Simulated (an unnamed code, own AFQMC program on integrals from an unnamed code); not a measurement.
**H2OF (doublet): quantum Monte Carlo beside coupled cluster at distance O1–H3 along a hydrogen transfer = 0.960 Å, cc-pVTZ**

Aim: compute H2OF (doublet) with auxiliary-field quantum Monte Carlo on the same integrals as coupled cluster, and set the energies side by side.

Method: cc-pVTZ, frozen cores; program: unnamed code, Gaussian basis, and an in-house AFQMC program on its integrals; all values are calculated.

Plan: PBE (unrestricted); CCSD(T) on UHF; r2SCAN (unrestricted); CCSD(T) on UHF; PBE0 (unrestricted); B3LYP (unrestricted); wB97M-V (unrestricted); B2PLYP (unrestricted); CCSD(T) on UHF; Phaseless AFQMC, CISD trial on UHF.

**1. The system**

The geometry derives from fragments relaxed apart (PBE0/def2-TZVP) and kept rigid, so it is no stationary point. A hydrogen atom is moved between rigid fragments.

4 atoms, charge 0, spin multiplicity 2.

Atoms are counted from 1 here; the program's logs count them from 0.

Bond lengths: O1–H2 0.960 Å, O1–H3 0.960 Å. Angles: H2–O1–H3 105.1°.

Geometry (Å):

```xyz
4

O    -1.23017   -0.02523    0.00000
H    -1.47948    0.90134    0.00000
H    -0.27064   -0.02523    0.00000
F     1.12883   -0.02523    0.00000
```

**2. PBE (unrestricted)**

The input, in.yaml:

```yaml
crystal:
  periodic: [false, false, false]
  atoms:
    - {symbol: O, position_ang: [-1.230169, -0.025232, 0.000000]}
    - {symbol: H, position_ang: [-1.479479, 0.901344, 0.000000]}
    - {symbol: H, position_ang: [-0.270640, -0.025232, 0.000000]}
    - {symbol: F, position_ang: [1.128831, -0.025232, 0.000000]}
basis:
  gaussian: {orbitals: cc-pVTZ}
magnetization: {spin_polarized: true, initial_magnetization: 1}
hamiltonian: {xc: {name: PBE}}
output: {orbitals: {seedname: orbitals}}
```

The run is started by

```console
$ dft run in.yaml --threads 1 --pin off --events-out ev --progress --plain --max-ram 5632MiB --backend cpu
```

Standard output:

```text
Functional definition: PBE
  name "PBE"
  cite "Perdew, Burke & Ernzerhof, Phys. Rev. Lett. 77, 3865 (1996) doi:10.1103/PhysRevLett.77.3865"
  parent pbe
  parameter kappa = 0.804
  parameter beta = 0.06672455060314922
  exchange = pbe_x(kappa = kappa, mu = beta*pi^2/3)
  correlation = pbe_c(beta = beta)
433 factors; their error is unknown
mean field evaluation 1: about -4783.7684 eV, gradient 4.4e1 eV
mean field evaluation 2: about -4750.3045 eV, gradient 1.0e2 eV
mean field evaluation 4: about -4784.4485 eV, gradient 3.7e1 eV
mean field evaluation 8: about -4790.6437 eV, gradient 5.9e0 eV
mean field evaluation 16: about -4790.7857 eV, gradient 4.1e-1 eV
mean field evaluation 32: about -4790.7865 eV, gradient 2.5e-6 eV
mean field evaluation 64: about -4790.2238 eV, gradient 9.9e-5 eV
mean field evaluation 96: about -4790.7335 eV, gradient 9.8e-1 eV
mean field -4790.78647374 eV, -176.0581555982 hartree, gradient 2.5e-6 eV, S^2 0.751766; 10 other end points of the search recorded, 0 dependent functions left out
reference -4790.78648878 eV, -176.0581561509 hartree; 10, 9 occupied and 78, 79 virtual orbitals, 433 factors
Total energy: -4790.78648878 eV, -176.0581561509 hartree
```

Run time: 7 s. Hardware: 1 thread of AMD EPYC 7R13 (Zen 3), shared host; peak memory 0.73 GiB.

From the report: ⟨S²⟩ of the determinant 0.752 (pure doublet: 0.75).

**3. CCSD(T) on UHF**

Changes to in.yaml since step 2:

```diff
@@ -10,3 +10,2 @@
 magnetization: {spin_polarized: true, initial_magnetization: 1}
-hamiltonian: {xc: {name: PBE}}
-output: {orbitals: {seedname: orbitals}}
+correlation: {method: ccsd_t, electrons: outside_noble_gas, hamiltonian_folder: ham}
```

The run is started by

```console
$ dft run in.yaml --threads 1 --pin off --events-out ev --progress --plain --max-ram 16896MiB --backend cuda --devices 0, --max-vram 18GiB
```

Standard output (excerpt; [...] marks lines left out):

```text
Functional definition: HF
  name "HF"
  cite "Fock, Z. Phys. 61, 126 (1930) doi:10.1007/BF01340294"
  parent pbe
[...]
534 factors; integrals over basis functions are off by at most 1.0e-3 eV
[...]
mean field -4773.88555458 eV, -175.4370582748 hartree, gradient 3.6e-6 eV, S^2 0.753692; 13 other end points of the search recorded, 0 dependent functions left out
determinant -4773.88555458 eV, -175.4370582748 hartree, with singles and doubles -4787.06339162 eV, -175.9213348539 hartree
determinant -4773.87665425 eV, -175.4367311937 hartree, with singles and doubles -4787.20790078 eV, -175.9266454675 hartree
determinant -4773.86018601 eV, -175.4361259973 hartree, with singles and doubles -4787.05810226 eV, -175.9211404734 hartree
determinant -4772.42144084 eV, -175.3832530876 hartree, with singles and doubles -4785.85531244 eV, -175.8769387629 hartree
[...]
determinant -4771.96365851 eV, -175.3664298971 hartree, with singles and doubles -4786.58171271 eV, -175.9036334805 hartree
determinant -4773.88555458 eV, -175.4370582748 hartree, with singles and doubles -4787.06811960 eV, -175.9215086040 hartree
determinant -4773.87665425 eV, -175.4367311937 hartree, with singles and doubles -4787.21298027 eV, -175.9268321355 hartree
determinant -4773.86018601 eV, -175.4361259973 hartree, with singles and doubles -4786.99388301 eV, -175.9187804596 hartree
2 core orbitals not correlated: weight in the atoms' cores, before any rotation towards them, 1.000 or more for the frozen orbitals, at most 0.000 for the correlated occupied ones
reference -4773.87665425 eV, -175.4367311937 hartree; 8, 7 occupied and 78, 79 virtual orbitals, 534 factors
second order -12.82051459 eV of doubles, -0.00000000 eV of singles
cycle   1  -13.33632656 eV  change   -5.3e-7 eV  update   1.3e-6
perturbative correction -0.35669872 eV, -0.0131084360 hartree
Total energy: -4787.56967952 eV, -175.9399405910 hartree
```

It took 10 s on 1 × NVIDIA H100 80GB HBM3 with 1 thread of AMD EPYC 7R13 (Zen 3), shared host; peak host memory 0.83 GiB.

From the report: ⟨S²⟩ of the determinant 0.759 (pure doublet: 0.75); correlation -13.6930 eV; T1 0.024; largest double amplitude 0.04.

This run also writes the integrals to the folder ham.

**4. r2SCAN (unrestricted)**

Changes to in.yaml since step 3:

```diff
@@ -10,2 +10,2 @@
 magnetization: {spin_polarized: true, initial_magnetization: 1}
-correlation: {method: ccsd_t, electrons: outside_noble_gas, hamiltonian_folder: ham}
+hamiltonian: {xc: {name: r2SCAN}}
```

The run is started by

```console
$ dft run in.yaml --threads 1 --pin off --events-out ev --progress --plain --max-ram 5632MiB --backend cpu
```

Standard output (excerpt; [...] marks lines left out):

```text
Functional definition: r2SCAN
  name "r2SCAN"
  cite "Furness, Kaplan, Ning, Perdew & Sun, J. Phys. Chem. Lett. 11, 8208 (2020) doi:10.1021/acs.jpclett.0c02405"
  cite "Furness, Kaplan, Ning, Perdew & Sun, J. Phys. Chem. Lett. 11, 9248 (2020) doi:10.1021/acs.jpclett.0c03077"
  parent r2scan
[...]
433 factors; their error is unknown
[...]
mean field -4793.23568135 eV, -176.1481623179 hartree, gradient 6.6e-6 eV, S^2 0.753490; 10 other end points of the search recorded, 0 dependent functions left out
reference -4793.23568591 eV, -176.1481624852 hartree; 10, 9 occupied and 78, 79 virtual orbitals, 433 factors
Total energy: -4793.23568591 eV, -176.1481624852 hartree
```

Run time: 10 s. Hardware: 1 thread of AMD EPYC 7R13 (Zen 3), shared host; peak memory 0.73 GiB.

From the report: ⟨S²⟩ of the determinant 0.753 (pure doublet: 0.75).

**5. CCSD(T) on UHF**

Changes to in.yaml since step 4:

```diff
@@ -8,4 +8,4 @@
 basis:
-  gaussian: {orbitals: cc-pVTZ}
+  gaussian: {orbitals: def2-TZVPP}
 magnetization: {spin_polarized: true, initial_magnetization: 1}
-hamiltonian: {xc: {name: r2SCAN}}
+correlation: {method: ccsd_t, electrons: outside_noble_gas}
```

The run is started by

```console
$ dft run in.yaml --threads 1 --pin off --events-out ev --progress --plain --max-ram 16896MiB --backend cuda --devices 0, --max-vram 18GiB
```

Standard output (excerpt; [...] marks lines left out):

```text
Functional definition: HF
  name "HF"
  cite "Fock, Z. Phys. 61, 126 (1930) doi:10.1007/BF01340294"
  parent pbe
[...]
573 factors; integrals over basis functions are off by at most 8.4e-4 eV
[...]
mean field -4774.19829610 eV, -175.4485513140 hartree, gradient 5.6e-6 eV, S^2 0.753843; 12 other end points of the search recorded, 0 dependent functions left out
determinant -4774.19829610 eV, -175.4485513140 hartree, with singles and doubles -4787.32022354 eV, -175.9307732528 hartree
determinant -4774.17923115 eV, -175.4478506900 hartree, with singles and doubles -4787.45967297 eV, -175.9358979251 hartree
determinant -4774.17142823 eV, -175.4475639377 hartree, with singles and doubles -4787.29652432 eV, -175.9299023225 hartree
determinant -4772.81319221 eV, -175.3976496846 hartree, with singles and doubles -4786.22644789 eV, -175.8905777393 hartree
determinant -4772.35237926 eV, -175.3807151210 hartree, with singles and doubles -4786.89996282 eV, -175.9153289562 hartree
determinant -4774.19829610 eV, -175.4485513140 hartree, with singles and doubles -4787.33265485 eV, -175.9312300951 hartree
determinant -4774.17923115 eV, -175.4478506900 hartree, with singles and doubles -4787.46619546 eV, -175.9361376218 hartree
determinant -4774.17142823 eV, -175.4475639377 hartree, with singles and doubles -4787.25258840 eV, -175.9282877074 hartree
2 core orbitals not correlated: weight in the atoms' cores, before any rotation towards them, 1.000 or more for the frozen orbitals, at most 0.000 for the correlated occupied ones
reference -4774.17923115 eV, -175.4478506900 hartree; 8, 7 occupied and 80, 81 virtual orbitals, 573 factors
second order -12.74885276 eV of doubles, -0.00000000 eV of singles
cycle   1  -13.28696511 eV  change   -8.1e-7 eV  update   2.2e-6
perturbative correction -0.35382950 eV, -0.0130029944 hartree
Total energy: -4787.82002577 eV, -175.9491406460 hartree
```

Run time: 8 s. Hardware: 1 × NVIDIA H100 80GB HBM3 with 1 thread of AMD EPYC 7R13 (Zen 3), shared host; peak host memory 0.84 GiB.

From the report: ⟨S²⟩ of the determinant 0.759 (pure doublet: 0.75); correlation -13.6408 eV; T1 0.027; largest double amplitude 0.03.

**6. PBE0 (unrestricted)**

Changes to in.yaml since step 5:

```diff
@@ -8,4 +8,5 @@
 basis:
-  gaussian: {orbitals: def2-TZVPP}
+  gaussian: {orbitals: cc-pVTZ}
 magnetization: {spin_polarized: true, initial_magnetization: 1}
-correlation: {method: ccsd_t, electrons: outside_noble_gas}
+hamiltonian: {xc: {name: PBE0}}
+output: {orbitals: {seedname: orbitals}}
```

The run is started by

```console
$ dft run in.yaml --threads 1 --pin off --events-out ev --progress --plain --max-ram 5632MiB --backend cpu
```

Standard output (excerpt; [...] marks lines left out):

```text
Functional definition: PBE0
  name "PBE0"
  cite "Adamo & Barone, J. Chem. Phys. 110, 6158 (1999) doi:10.1063/1.478522"
  cite "Perdew, Burke & Ernzerhof, Phys. Rev. Lett. 77, 3865 (1996) doi:10.1103/PhysRevLett.77.3865"
  parent pbe
[...]
433 factors; their error is unknown
[...]
mean field -4790.35145451 eV, -176.0421689364 hartree, gradient 4.4e-6 eV, S^2 0.756858; 8 other end points of the search recorded, 0 dependent functions left out
reference -4790.35146509 eV, -176.0421693251 hartree; 10, 9 occupied and 78, 79 virtual orbitals, 433 factors
Total energy: -4790.35146509 eV, -176.0421693251 hartree
```

Wall time 5.5 s (1 thread of AMD EPYC 7R13 (Zen 3), shared host); peak memory 0.74 GiB.

From the report: ⟨S²⟩ of the determinant 0.757 (pure doublet: 0.75).

**7. B3LYP (unrestricted)**

Changes to in.yaml since step 6:

```diff
@@ -10,3 +10,2 @@
 magnetization: {spin_polarized: true, initial_magnetization: 1}
-hamiltonian: {xc: {name: PBE0}}
-output: {orbitals: {seedname: orbitals}}
+hamiltonian: {xc: {name: B3LYP}}
```

Launched as before.

Standard output (excerpt; [...] marks lines left out):

```text
Functional definition: B3LYP
  name "B3LYP"
  cite "Stephens, Devlin, Chabalowski & Frisch, J. Phys. Chem. 98, 11623 (1994) doi:10.1021/j100096a001"
  cite "Becke, Phys. Rev. A 38, 3098 (1988) doi:10.1103/PhysRevA.38.3098"
  cite "Lee, Yang & Parr, Phys. Rev. B 37, 785 (1988) doi:10.1103/PhysRevB.37.785"
  cite "Vosko, Wilk & Nusair, Can. J. Phys. 58, 1200 (1980) doi:10.1139/p80-159"
[...]
433 factors; their error is unknown
[...]
mean field -4795.35409205 eV, -176.2260124752 hartree, gradient 8.8e-7 eV, S^2 0.754118; 2 other end points of the search recorded, 0 dependent functions left out
reference -4795.35420675 eV, -176.2260166903 hartree; 10, 9 occupied and 78, 79 virtual orbitals, 433 factors
Total energy: -4795.35420675 eV, -176.2260166903 hartree
```

Wall time 2.8 s (1 thread of AMD EPYC 7R13 (Zen 3), shared host); peak memory 0.74 GiB.

From the report: ⟨S²⟩ of the determinant 0.754 (pure doublet: 0.75).

**8. wB97M-V (unrestricted)**

Changes to in.yaml since step 7:

```diff
@@ -10,2 +10,3 @@
 magnetization: {spin_polarized: true, initial_magnetization: 1}
-hamiltonian: {xc: {name: B3LYP}}
+hamiltonian: {xc: {name: wB97M-V}}
+output: {orbitals: {seedname: orbitals}}
```

The command is unchanged.

Standard output (excerpt; [...] marks lines left out):

```text
Functional definition: wB97M-V
  name "wB97M-V"
  cite "Mardirossian & Head-Gordon, J. Chem. Phys. 144, 214110 (2016) doi:10.1063/1.4952647"
  cite "Becke, J. Chem. Phys. 107, 8554 (1997) doi:10.1063/1.475007"
  cite "Vydrov & Van Voorhis, J. Chem. Phys. 133, 244103 (2010) doi:10.1063/1.3521275"
  # Of w^i u^j: cxij and so on, Table III.
[...]
  gx(w, u) = 1 - cx + cx01*u + cx10*w
  gss(w, u) = css00 + css04*u^4 + css10*w + css20*w^2 + css43*w^4*u^3
  gos(w, u) = cos00 + cos10*w + (cos20 + cos21*u)*w^2 + (cos60 + cos61*u)*w^6
[...]
      + integral(e_c_pw_mod_opposite_spin*gos(b97_w_opposite, b97_u_opposite)) + vv10(b, c)
433 factors; their error is unknown
96 factors; integrals over basis functions are off by at most 1.2e-5 eV
[...]
mean field -4793.50825579 eV, -176.1581792437 hartree, gradient 2.5e-6 eV, S^2 0.755670; 5 other end points of the search recorded, 0 dependent functions left out
reference -4793.50827478 eV, -176.1581799415 hartree; 10, 9 occupied and 78, 79 virtual orbitals, 433 factors
Total energy: -4793.50827478 eV, -176.1581799415 hartree
```

It took 13 s on 1 thread of AMD EPYC 7R13 (Zen 3), shared host; peak memory 0.74 GiB.

From the report: ⟨S²⟩ of the determinant 0.756 (pure doublet: 0.75).

**9. B2PLYP (unrestricted)**

Changes to in.yaml since step 8:

```diff
@@ -10,3 +10,3 @@
 magnetization: {spin_polarized: true, initial_magnetization: 1}
-hamiltonian: {xc: {name: wB97M-V}}
-output: {orbitals: {seedname: orbitals}}
+hamiltonian: {xc: {name: B2PLYP}}
+correlation: {electrons: outside_noble_gas}
```

The command is unchanged.

Standard output (excerpt; [...] marks lines left out):

```text
Functional definition: B2PLYP
  name "B2PLYP"
  cite "Grimme, J. Chem. Phys. 124, 034108 (2006) doi:10.1063/1.2148954"
  cite "Becke, Phys. Rev. A 38, 3098 (1988) doi:10.1103/PhysRevA.38.3098"
  cite "Lee, Yang & Parr, Phys. Rev. B 37, 785 (1988) doi:10.1103/PhysRevB.37.785"
[...]
534 factors; integrals over basis functions are off by at most 1.0e-3 eV
[...]
mean field -4788.10572046 eV, -175.9596397324 hartree, gradient 2.9e-6 eV, S^2 0.758906; 5 other end points of the search recorded, 0 dependent functions left out
2 core orbitals not correlated: weight in the atoms' cores, before any rotation towards them, 1.000 or more for the frozen orbitals, at most 0.000 for the correlated occupied ones
reference -4788.10579266 eV, -175.9596423855 hartree; 8, 7 occupied and 78, 79 virtual orbitals, 534 factors
second order -15.38401085 eV of doubles, -0.00000000 eV of singles
Total energy: -4792.25947559 eV, -176.1122874177 hartree
```

Run time: 6.5 s. Hardware: 1 thread of AMD EPYC 7R13 (Zen 3), shared host; peak memory 0.74 GiB.

From the report: ⟨S²⟩ of the determinant 0.759 (pure doublet: 0.75).

**10. CCSD(T) on UHF**

Changes to in.yaml since step 9:

```diff
@@ -8,5 +8,4 @@
 basis:
-  gaussian: {orbitals: cc-pVTZ}
+  gaussian: {orbitals: "def2-QZVPP.json"}
 magnetization: {spin_polarized: true, initial_magnetization: 1}
-hamiltonian: {xc: {name: B2PLYP}}
-correlation: {electrons: outside_noble_gas}
+correlation: {method: ccsd_t, electrons: outside_noble_gas}
```

The run is started by

```console
$ dft run in.yaml --threads 1 --pin off --events-out ev --progress --plain --max-ram 16896MiB --backend cuda --devices 0, --max-vram 18GiB
```

Standard output (excerpt; [...] marks lines left out):

```text
Functional definition: HF
  name "HF"
  cite "Fock, Z. Phys. 61, 126 (1930) doi:10.1007/BF01340294"
  parent pbe
[...]
1083 factors; integrals over basis functions are off by at most 1.5e-3 eV
[...]
mean field -4774.42796395 eV, -175.4569914517 hartree, gradient 2.9e-6 eV, S^2 0.754141; 12 other end points of the search recorded, 0 dependent functions left out
determinant -4774.42796395 eV, -175.4569914517 hartree, with singles and doubles -4788.76204735 eV, -175.9837593008 hartree
determinant -4774.40289122 eV, -175.4560700460 hartree, with singles and doubles -4788.88356817 eV, -175.9882251085 hartree
determinant -4774.40063792 eV, -175.4559872387 hartree, with singles and doubles -4788.73901141 eV, -175.9829127454 hartree
determinant -4773.09595998 eV, -175.4080412084 hartree, with singles and doubles -4787.78310576 eV, -175.9477838607 hartree
[...]
determinant -4772.64351214 eV, -175.3914140571 hartree, with singles and doubles -4788.14766122 eV, -175.9611810268 hartree
determinant -4774.42796395 eV, -175.4569914517 hartree, with singles and doubles -4788.64190365 eV, -175.9793441010 hartree
determinant -4774.40289122 eV, -175.4560700460 hartree, with singles and doubles -4788.76744429 eV, -175.9839576344 hartree
determinant -4774.40063792 eV, -175.4559872387 hartree, with singles and doubles -4788.55749795 eV, -175.9762422487 hartree
2 core orbitals not correlated: weight in the atoms' cores, before any rotation towards them, 1.000 or more for the frozen orbitals, at most 0.000 for the correlated occupied ones
reference -4774.40289122 eV, -175.4560700460 hartree; 8, 7 occupied and 164, 165 virtual orbitals, 1083 factors
second order -13.94798881 eV of doubles, -0.00000000 eV of singles
cycle   1  -14.36455435 eV  change   -1.3e-6 eV  update   3.1e-6
perturbative correction -0.43259642 eV, -0.0158976252 hartree
Total energy: -4789.20004199 eV, -175.9998553069 hartree
```

It took 37 s on 1 × NVIDIA H100 80GB HBM3 with 1 thread of AMD EPYC 7R13 (Zen 3), shared host; peak host memory 1.1 GiB.

From the report: ⟨S²⟩ of the determinant 0.759 (pure doublet: 0.75); correlation -14.7972 eV; T1 0.032; largest double amplitude 0.03.

**11. Phaseless AFQMC, CISD trial on UHF**

It reads the integrals that the CCSD(T) run on this determinant wrote.

The run is started by

```console
$ afqmc ham --method phaseless --trial cisd --walkers 1400 --populations 20 --least-time 60 --time-step 0.005 --steps-per-block 50 --equilibration-blocks 28 --max-blocks 4000 --target-error 0.00023 --factor-cut 1e-05 --start spin_pure --seed 1435 --release-times 0.24,0.51,0.99,1.5 --release-step 0.03 --release-every 4 --taylor-order 6
```

Standard output:

```text
orbitals 86  electrons 8 7  factors 533 of 534
reference energy -175.43673119 Eh
CCSD correlation -0.49010088 Eh in 19 cycles, weight of the determinant in the CISD state 0.8893
energy of the start -175.926515 Eh
 block  time / (1/Eh)  mean weight  energy / Eh
     1     0.250  1.0001  -175.926094
     2     0.500  1.0001  -175.933102
     3     0.750  1.0002  -175.936134
     4     1.000  0.9995  -175.937482
     5     1.250  1.0000  -175.939722
     6     1.500  0.9990  -175.940378
     7     1.750  0.9991  -175.938804
     8     2.000  0.9994  -175.938459
     9     2.250  0.9999  -175.938330
    10     2.500  1.0005  -175.939383
    11     2.750  0.9994  -175.941568
    13     3.250  1.0019  -175.940949
    15     3.750  0.9995  -175.942556
    17     4.250  0.9992  -175.938796
    19     4.750  0.9998  -175.936733
    21     5.250  0.9997  -175.939897
    23     5.750  1.0008  -175.940860
    25     6.250  1.0000  -175.940407
    27     6.750  1.0002  -175.939115
    29     7.250  1.0011  -175.938472
    31     7.750  0.9997  -175.937675
    33     8.250  0.9997  -175.939258
    35     8.750  1.0002  -175.940256
    37     9.250  0.9993  -175.942444
    39     9.750  1.0007  -175.939711
    41    10.250  0.9987  -175.942696
    43    10.750  1.0005  -175.942481
    45    11.250  1.0004  -175.941552
    47    11.750  0.9988  -175.939957
    49    12.250  0.9992  -175.941540
    51    12.750  0.9998  -175.937909
    53    13.250  0.9997  -175.941042
    55    13.750  1.0001  -175.943542
    57    14.250  1.0000  -175.937883
    59    14.750  1.0000  -175.938876
    61    15.250  1.0003  -175.938460
    63    15.750  0.9995  -175.940774
    65    16.250  0.9992  -175.941711
    67    16.750  0.9985  -175.943388
    69    17.250  0.9997  -175.940054
    71    17.750  1.0001  -175.938443
    73    18.250  0.9999  -175.939556
    75    18.750  0.9991  -175.942846
    77    19.250  0.9982  -175.940316
    79    19.750  1.0002  -175.939282
    81    20.250  0.9997  -175.937932
    83    20.750  0.9994  -175.939723
    85    21.250  1.0013  -175.939403
    87    21.750  0.9985  -175.938989
    89    22.250  0.9982  -175.936092
    91    22.750  0.9990  -175.940401
    93    23.250  0.9998  -175.940116
    95    23.750  1.0006  -175.938290
error from the spread of 20 populations
released: time / (1/Eh)  energy / Eh  error  mean overlap
  0.24  -175.940659  0.000393  0.9959
  0.51  -175.941419  0.000375  0.9888
  0.99  -175.941660  0.000703  0.9762
  1.50  -175.944424  0.000840  0.9232
energy -175.940300 +/- 0.000351 Eh
```

Energy -4787.5795 ± 0.0096 eV. Caveats: constraint bias not in the error; error above the target.

**12. All levels side by side**

On the UHF determinant, counted from CCSD(T) (a yardstick, not exact):

```csv
level,energy (eV),from CCSD(T) (meV),statistical error (meV)
HF,-4773.8767,+13693.0,
MP2,-4786.6972,+872.5,
CCSD,-4787.2130,+356.7,
CCSD(T),-4787.5697,0.0,
"Phaseless AFQMC, CISD trial, step 0.005, 1400 walkers",-4787.5795,-9.8,9.6
```

The functionals' totals stand on their own zeros and serve differences with other points: PBE -4790.786 eV; r2SCAN -4793.236 eV; PBE0 -4790.351 eV; B3LYP -4795.354 eV; wB97M-V -4793.508 eV; B2PLYP -4792.259 eV.

**13. What came out**

```
                                       quantity           value
Phaseless AFQMC, CISD trial on UHF from CCSD(T)  -9.8 ± 9.6 meV
```

What this shows: On UHF the phaseless walk with the CISD trial lies -9.8 meV from CCSD(T), within three error bars. Error bars are statistical and leave out the constraint, the time step and what remains of the start.
